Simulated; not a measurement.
Tl:
```
Tl
1.0
    3.61707     0.00000     0.00000
   -1.80853     3.13247     0.00000
    0.00000     0.00000     5.55815
Tl
2
Direct
  0.33333   0.66667   0.75000
  0.66667   0.33333   0.25000
```

Relaxed with PBE. Special points in fractions of this cell's reciprocal vectors: Γ (0.000, 0.000, 0.000); M (0.500, 0.000, 0.000); K (0.333, 0.333, 0.000); A (0.000, 0.000, 0.500); L (0.500, 0.000, 0.500); H (0.333, 0.333, 0.500).

List the band energies nearest the Fermi level at these points for PBE in a plane-wave PAW code.

In eV from the Fermi level; about four levels below and three above (degenerate sets whole), none deeper than 8.9 eV; points with the same levels are listed once.

```json
[
 {"k": "Γ", "below": "-4.85 -2.39", "above": "6.86 6.86 8.85 8.85"},
 {"k": "M", "below": "-5.89 -4.73 -0.65", "above": "0.75 1.31 3.34"},
 {"k": "K", "below": "-4.83 -4.83 -1.25", "above": "1.70 1.70 2.84"},
 {"k": "A", "below": "-8.11 -8.11", "above": "3.50 3.50 7.83 7.83 7.83 7.83"},
 {"k": "L", "below": "-4.90 -4.90 -2.02 -2.02", "above": "4.95 4.95 5.83 5.83"},
 {"k": "H", "below": "-4.37 -4.37 -0.90 -0.90", "above": "0.24 0.24 7.43 7.43"}
]
```

Space group P6_3/mmc (hcp (Mg type)). The cell was relaxed with PBE under the symmetry of its start. The volume lies 12 % above the measured one (static lattice; 0 K; as given in K. Lejaeghere, V. Van Speybroeck, G. Van Oost et al., Critical reviews in solid state and materials sciences (2013), arXiv:1204.2733). Spin–orbit coupling is left out wherever it is not named.

Potentials: the later of the program's two PAW sets.
